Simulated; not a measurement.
# SiOF (doublet): correlated methods under varied settings

Aim: run SiOF (doublet) at one geometry under a spread of methods and options, and see what each costs and gives.

Program: an electronic-structure code, Gaussian basis. Level of theory: the settings change from run to run. These are calculated values, not measurements.

23 further runs of the same task are left out: 4 for a known fault of the program, 8 that didn't finish, 11 set aside as unsound or not needed.

**1. The geometry**

The geometry is a PBE0/def2-TZVP stationary point (not a proven minimum).

3 atoms, charge 0, spin multiplicity 2.

Atoms are counted from 1 here; the program's logs count them from 0.

Bond lengths: F1–Si2 1.587 Å, Si2–O3 1.520 Å. Angles: F1–Si2–O3 126.9°.

Coordinates:

```xyz
3
FOSi
F     0.0000   -0.2796    1.3465
Si    0.0000    0.3829   -0.0952
O     0.0000   -0.3401   -1.4318
```

**2. HF/cc-pVDZ**

in.yaml reads:

```yaml
crystal:
  periodic: [false, false, false]
  atoms:
    - {symbol: F, position_ang: [0.000000, -0.279589, 1.346482]}
    - {symbol: Si, position_ang: [0.000000, 0.382864, -0.095161]}
    - {symbol: O, position_ang: [0.000000, -0.340087, -1.431827]}
basis:
  gaussian: {orbitals: cc-pVDZ}
magnetization: {spin_polarized: true, initial_magnetization: 1}
hamiltonian: {xc: hf}
accuracy: high
output: {forces: true, orbitals: {seedname: orbitals}}
```

Started as:

```bash
$ dft run in.yaml --threads 1 --pin off --events-out ev --progress --plain --max-ram 2393MiB
```

What it wrote:

```text
Functional definition: HF
  name "HF"
  cite "Fock, Z. Phys. 61, 126 (1930) doi:10.1007/BF01340294"
  parent pbe
  exchange = exact_x
  correlation = 0
895 factors; integrals over basis functions are off by at most 3.1e-9 eV
mean field evaluation 1: about -12600.5595 eV, gradient 3.3e1 eV
mean field evaluation 2: about -12600.6038 eV, gradient 3.3e1 eV
mean field evaluation 4: about -12605.1959 eV, gradient 3.3e0 eV
mean field evaluation 8: about -12605.3043 eV, gradient 5.3e-1 eV
mean field evaluation 16: about -12605.3110 eV, gradient 2.2e-8 eV
mean field evaluation 32: about -12605.3046 eV, gradient 5.9e-1 eV
mean field evaluation 64: about -12602.9341 eV, gradient 1.3e1 eV
mean field evaluation 96: about -12601.8878 eV, gradient 3.1e0 eV
mean field -12605.31099412 eV, -463.2366348474 hartree, gradient 2.8e-8 eV, S^2 0.766575; 0 other end points of the search recorded, 0 dependent functions left out
the calculation of the forces begins
reference -12605.31099412 eV, -463.2366348474 hartree; 16, 15 occupied and 30, 31 virtual orbitals, 895 factors
Total energy: -12605.31099412 eV, -463.2366348474 hartree
Atom 0 at     0.000000    -0.279589     1.346482 Å, force     0.000000    -0.568235     1.077040 eV/Å
Atom 1 at     0.000000     0.382864    -0.095161 Å, force    -0.000000     0.661394    -1.051009 eV/Å
Atom 2 at     0.000000    -0.340087    -1.431827 Å, force     0.000000    -0.093159    -0.026031 eV/Å
Dipole moment:    -0.000000     0.484476     0.441893 e Å
```

Wall time 1.5 s (1 thread of Arm Neoverse V1, shared host).

From the report: ⟨S²⟩ of the determinant 0.767 (pure doublet: 0.75).

**3. CCSD(T) on UHF/cc-pVDZ**

in.yaml: that of step 2 with these lines changed.

```diff
@@ -9,4 +9,2 @@
 magnetization: {spin_polarized: true, initial_magnetization: 1}
-hamiltonian: {xc: hf}
-accuracy: high
-output: {forces: true, orbitals: {seedname: orbitals}}
+correlation: {method: ccsd_t, electrons: valence}
```

Same command.

What it wrote, shortened:

```text
Functional definition: HF
  name "HF"
  cite "Fock, Z. Phys. 61, 126 (1930) doi:10.1007/BF01340294"
  parent pbe
[...]
443 factors; integrals over basis functions are off by at most 5.1e-4 eV
[...]
mean field -12605.31077747 eV, -463.2366268854 hartree, gradient 3.0e-6 eV, S^2 0.766575; 9 other end points of the search recorded, 0 dependent functions left out
determinant -12605.31077747 eV, -463.2366268854 hartree, with singles and doubles -12617.71326536 eV, -463.6924099088 hartree
determinant -12603.57129376 eV, -463.1727020383 hartree, with singles and doubles -12615.14686963 eV, -463.5980966051 hartree
determinant -12602.29777299 eV, -463.1259010131 hartree, with singles and doubles -12613.33620689 eV, -463.5315559769 hartree
7 core orbitals not correlated: weight in the atoms' cores, before any rotation towards them, 1.000 or more for the frozen orbitals, at most 0.000 for the correlated occupied ones
reference -12605.31077747 eV, -463.2366268854 hartree; 9, 8 occupied and 30, 31 virtual orbitals, 443 factors
second order -12.33232480 eV of doubles, -0.00000000 eV of singles
cycle   1  -12.40395549 eV  change   -1.5e-3 eV  update   2.2e-3
[...]
cycle   9  -12.40474932 eV  change    2.8e-6 eV  update   9.1e-6
perturbative correction -0.37008842 eV, -0.0136004987 hartree
Total energy: -12618.08561522 eV, -463.7060935136 hartree
```

Run time: 4.7 s. Hardware: 1 thread of Arm Neoverse V1, shared host.

From the report: ⟨S²⟩ of the determinant 0.767 (pure doublet: 0.75); correlation -12.7748 eV; T1 0.026; largest double amplitude 0.06.

**4. HF/6-31G***

in.yaml reads:

```yaml
crystal:
  periodic: [false, false, false]
  atoms:
    - {symbol: F, position_ang: [0.000000, -0.279589, 1.346482]}
    - {symbol: Si, position_ang: [0.000000, 0.382864, -0.095161]}
    - {symbol: O, position_ang: [0.000000, -0.340087, -1.431827]}
basis:
  gaussian: {orbitals: "6-31G*", point_charges: [{charge: -1.00, position_ang: [3.467, 0.876, 0.738]}]}
magnetization: {spin_polarized: false, initial_magnetization: 1}
hamiltonian: {xc: hf}
output: {orbitals: {seedname: orbitals}}
```

Launched as before.

What it wrote:

```text
Functional definition: HF
  name "HF"
  cite "Fock, Z. Phys. 61, 126 (1930) doi:10.1007/BF01340294"
  parent pbe
  exchange = exact_x
  correlation = 0
417 factors; integrals over basis functions are off by at most 1.1e-3 eV
mean field evaluation 1: about -12600.8839 eV, gradient 4.6e1 eV
mean field evaluation 2: about -12600.9101 eV, gradient 4.7e1 eV
mean field evaluation 4: about -12605.4713 eV, gradient 6.9e0 eV
mean field evaluation 8: about -12605.6303 eV, gradient 1.1e0 eV
mean field evaluation 16: about -12556.4541 eV, gradient 1.2e2 eV
mean field evaluation 32: about -12603.7788 eV, gradient 1.2e0 eV
mean field evaluation 64: about -12605.6554 eV, gradient 2.1e-1 eV
mean field -12605.65606521 eV, -463.2493159759 hartree, gradient 1.4e-5 eV, S^2 0.750000; 0 other end points of the search recorded, 0 dependent functions left out
reference -12605.65606521 eV, -463.2493159759 hartree; 16, 15 occupied and 33, 34 virtual orbitals, 417 factors
Total energy: -12605.65606521 eV, -463.2493159759 hartree
```

It took 0.39 s on 1 thread of Arm Neoverse V1, shared host.

**5. BCCD(T) on UHF/6-31G**

in.yaml reads:

```yaml
crystal:
  periodic: [false, false, false]
  atoms:
    - {symbol: F, position_ang: [0.000000, -0.279589, 1.346482]}
    - {symbol: Si, position_ang: [0.000000, 0.382864, -0.095161]}
    - {symbol: O, position_ang: [0.000000, -0.340087, -1.431827]}
basis:
  gaussian: {orbitals: 6-31G}
magnetization: {spin_polarized: true, initial_magnetization: 1}
correlation: {method: bccd_t, electrons: outside_noble_gas}
```

Launched as before.

What it wrote, shortened:

```text
Functional definition: HF
  name "HF"
  cite "Fock, Z. Phys. 61, 126 (1930) doi:10.1007/BF01340294"
  parent pbe
[...]
291 factors; integrals over basis functions are off by at most 1.5e-4 eV
[...]
mean field -12601.56049770 eV, -463.0988066460 hartree, gradient 3.3e-6 eV, S^2 0.773475; 12 other end points of the search recorded, 0 dependent functions left out
determinant -12601.56049770 eV, -463.0988066460 hartree, with singles and doubles -12609.86814535 eV, -463.4041070660 hartree
determinant -12600.04348700 eV, -463.0430575311 hartree, with singles and doubles -12607.24808906 eV, -463.3078217734 hartree
determinant -12599.75595402 eV, -463.0324908890 hartree, with singles and doubles -12607.12714633 eV, -463.3033772101 hartree
determinant -12598.79133796 eV, -462.9970419025 hartree, with singles and doubles -12605.73787584 eV, -463.2523224611 hartree
7 core orbitals not correlated: weight in the atoms' cores, before any rotation towards them, 1.000 or more for the frozen orbitals, at most 0.000 for the correlated occupied ones
reference -12601.56049770 eV, -463.0988066460 hartree; 9, 8 occupied and 15, 16 virtual orbitals, 291 factors
second order -8.38816300 eV of doubles, -0.00000000 eV of singles
cycle   1  -8.20585523 eV  change    1.0e-1 eV  update   2.7e-2
[...]
cycle  12  -8.23084742 eV  change    7.2e-6 eV  update   1.2e-5
perturbative correction -0.35936823 eV, -0.0132065388 hartree
Total energy: -12610.15071335 eV, -463.4144912483 hartree
```

Wall time 1.8 s (1 thread of Arm Neoverse V1, shared host).

From the report: ⟨S²⟩ of the determinant 0.773 (pure doublet: 0.75); correlation -8.5902 eV; largest double amplitude 0.07.

**6. HF/6-31G***

in.yaml reads:

```yaml
crystal:
  periodic: [false, false, false]
  atoms:
    - {symbol: F, position_ang: [0.000000, -0.279589, 1.346482]}
    - {symbol: Si, position_ang: [0.000000, 0.382864, -0.095161]}
    - {symbol: O, position_ang: [0.000000, -0.340087, -1.431827]}
basis:
  gaussian: {orbitals: "6-31G*"}
magnetization: {spin_polarized: false, initial_magnetization: 1}
hamiltonian: {xc: hf}
output: {orbitals: {seedname: orbitals}}
```

Same command.

What it wrote:

```text
Functional definition: HF
  name "HF"
  cite "Fock, Z. Phys. 61, 126 (1930) doi:10.1007/BF01340294"
  parent pbe
  exchange = exact_x
  correlation = 0
417 factors; integrals over basis functions are off by at most 1.1e-3 eV
mean field evaluation 1: about -12600.3931 eV, gradient 4.5e1 eV
mean field evaluation 2: about -12600.4197 eV, gradient 4.5e1 eV
mean field evaluation 4: about -12604.8021 eV, gradient 7.1e0 eV
mean field evaluation 8: about -12604.9599 eV, gradient 1.0e0 eV
mean field evaluation 16: about -12556.1967 eV, gradient 1.2e2 eV
mean field evaluation 32: about -12603.3659 eV, gradient 6.7e-1 eV
mean field -12604.98886681 eV, -463.2247968869 hartree, gradient 1.2e-5 eV, S^2 0.750000; 0 other end points of the search recorded, 0 dependent functions left out
reference -12604.98886681 eV, -463.2247968869 hartree; 16, 15 occupied and 33, 34 virtual orbitals, 417 factors
Total energy: -12604.98886681 eV, -463.2247968869 hartree
```

Wall time 0.39 s (1 thread of Arm Neoverse V1, shared host).

**7. HF/6-31G**

in.yaml: that of step 6 with these lines changed.

```diff
@@ -7,5 +7,6 @@
 basis:
-  gaussian: {orbitals: "6-31G*"}
+  gaussian: {orbitals: 6-31G}
 magnetization: {spin_polarized: false, initial_magnetization: 1}
 hamiltonian: {xc: hf}
+scf: {lower_state_search: light}
 output: {orbitals: {seedname: orbitals}}
```

Launched as before.

What it wrote:

```text
Functional definition: HF
  name "HF"
  cite "Fock, Z. Phys. 61, 126 (1930) doi:10.1007/BF01340294"
  parent pbe
  exchange = exact_x
  correlation = 0
291 factors; integrals over basis functions are off by at most 1.5e-4 eV
mean field evaluation 1: about -12596.4944 eV, gradient 4.5e1 eV
mean field evaluation 2: about -12596.5866 eV, gradient 4.5e1 eV
mean field evaluation 4: about -12601.2392 eV, gradient 8.0e0 eV
mean field evaluation 8: about -12601.4040 eV, gradient 5.5e-1 eV
mean field evaluation 16: about -12601.4184 eV, gradient 1.8e-5 eV
mean field evaluation 32: about -12600.0021 eV, gradient 1.6e0 eV
mean field evaluation 64: about -12601.4143 eV, gradient 3.6e-1 eV
mean field -12601.41835232 eV, -463.0935828997 hartree, gradient 2.7e-5 eV, S^2 0.750000; 0 other end points of the search recorded, 0 dependent functions left out
reference -12601.41835232 eV, -463.0935828997 hartree; 16, 15 occupied and 15, 16 virtual orbitals, 291 factors
Total energy: -12601.41835232 eV, -463.0935828997 hartree
```

Wall time 0.21 s (1 thread of Arm Neoverse V1, shared host).

**8. CISD/cc-pVDZ**

in.yaml reads:

```yaml
crystal:
  periodic: [false, false, false]
  atoms:
    - {symbol: F, position_ang: [0.000000, -0.279589, 1.346482]}
    - {symbol: Si, position_ang: [0.000000, 0.382864, -0.095161]}
    - {symbol: O, position_ang: [0.000000, -0.340087, -1.431827]}
basis:
  gaussian: {orbitals: cc-pVDZ}
magnetization: {spin_polarized: false, initial_magnetization: 1}
correlation: {active_space: {ras: {orbitals: [8, 1, 30], electrons: 17, max_holes: 2, max_particles: 2}, fixed_orbitals: true}}
scf: {lower_state_search: off}
output: {forces: true}
```

Same command.

What it wrote, shortened:

```text
Functional definition: HF
  name "HF"
  cite "Fock, Z. Phys. 61, 126 (1930) doi:10.1007/BF01340294"
  parent pbe
[...]
443 factors; integrals over basis functions are off by at most 5.1e-4 eV
[...]
mean field -12605.20462440 eV, -463.2327258321 hartree, gradient 1.6e-6 eV, S^2 0.750000; 0 other end points of the search recorded, 0 dependent functions left out
reference -12605.20462440 eV, -463.2327258321 hartree; 16, 15 occupied and 30, 31 virtual orbitals, 443 factors
state -12616.48755961 eV, -463.6473660534 hartree
[...]
Total energy: -12616.48755961 eV, -463.6473660534 hartree
Atom 0 at     0.000000    -0.279589     1.346482 Å, force    -0.000000    -0.719035     1.655538 eV/Å
Atom 1 at     0.000000     0.382864    -0.095161 Å, force     0.000000     1.216674    -0.652287 eV/Å
Atom 2 at     0.000000    -0.340087    -1.431827 Å, force    -0.000000    -0.497639    -1.003251 eV/Å
Dipole moment:    -0.000000     0.417899     0.388709 e Å
Checks for a lower state left out: starts, cluster_reference, orbital_swaps, neighbouring_geometries, increment
```

Wall time 9 s (1 thread of Arm Neoverse V1, shared host).

From the report: 76,457 determinants.

**9. NEVPT2(1,4)/6-31G**

in.yaml reads:

```yaml
crystal:
  periodic: [false, false, false]
  atoms:
    - {symbol: F, position_ang: [0.000000, -0.279589, 1.346482]}
    - {symbol: Si, position_ang: [0.000000, 0.382864, -0.095161]}
    - {symbol: O, position_ang: [0.000000, -0.340087, -1.431827]}
basis:
  gaussian: {orbitals: 6-31G}
magnetization: {spin_polarized: false, initial_magnetization: 1}
correlation: {method: sc_nevpt2, electrons: outside_noble_gas, active_space: {window: {electrons: 1, orbitals: 4}}}
```

Same command.

What it wrote, shortened:

```text
Functional definition: HF
  name "HF"
  cite "Fock, Z. Phys. 61, 126 (1930) doi:10.1007/BF01340294"
  parent pbe
[...]
291 factors; integrals over basis functions are off by at most 1.5e-4 eV
[...]
mean field -12601.41835232 eV, -463.0935828997 hartree, gradient 2.4e-6 eV, S^2 0.750000; 6 other end points of the search recorded, 0 dependent functions left out
reference -12601.41835232 eV, -463.0935828997 hartree; 16, 15 occupied and 15, 16 virtual orbitals, 291 factors
state -12601.41835232 eV, -463.0935828997 hartree
state -12601.41835232 eV, -463.0935828997 hartree; corrected -12609.98901509 eV, -463.4085489472 hartree
WARN: 3 active orbitals are nearly empty or full. The corrections depend on them more than the energy does, and are more stable in an active space without them
Total energy: -12609.98901509 eV, -463.4085489472 hartree
```

It took 1.2 s on 1 thread of Arm Neoverse V1, shared host.

From the report: 3 determinants; active occupations 1.00, 0.00, 0.00, 0.00. The report marks this result as in doubt.

**10. All runs side by side**

Where basis and cores are those of an earlier UCCSDT(Q)/cc-pVDZ run (-12618.1693 eV), and the state is the same kind, the miss against it is given. † marks a result that the program doubts.

```csv
level,correlated,functions,energy (eV),from UCCSDT(Q) (meV),time
HF/cc-pVDZ,,46,-12605.3110,12858.3,1.5 s
CCSD(T) on UHF/cc-pVDZ,valence,46,-12618.0856,83.7,4.7 s
HF/6-31G* (beside a point charge),,49,-12605.6561,,0.39 s
BCCD(T) on UHF/6-31G,outside noble gas,31,-12610.1507,,1.8 s
HF/6-31G*,,49,-12604.9889,,0.39 s
HF/6-31G,,31,-12601.4184,,0.21 s
CISD/cc-pVDZ,outside noble gas,46,-12616.4876,1681.8,9 s
"NEVPT2(1,4)/6-31G †",outside noble gas,31,-12609.9890,,1.2 s
```

**11. Summary of results**

| quantity | value |
| --- | --- |
| runs | 8 |
| quickest | HF/6-31G, 0.21 s |
| slowest | CISD/cc-pVDZ, 9 s |

What this shows: Total energies in different bases, with other cores or another treatment of relativity can't be set against each other. CISD/cc-pVDZ took 43 times as long as HF/6-31G; the jobs differ in more than the method. Among the correlated runs with a miss given, it spans +84 to +1682 meV. Hartree-Fock, CASSCF and CASCI lack dynamic correlation by design.
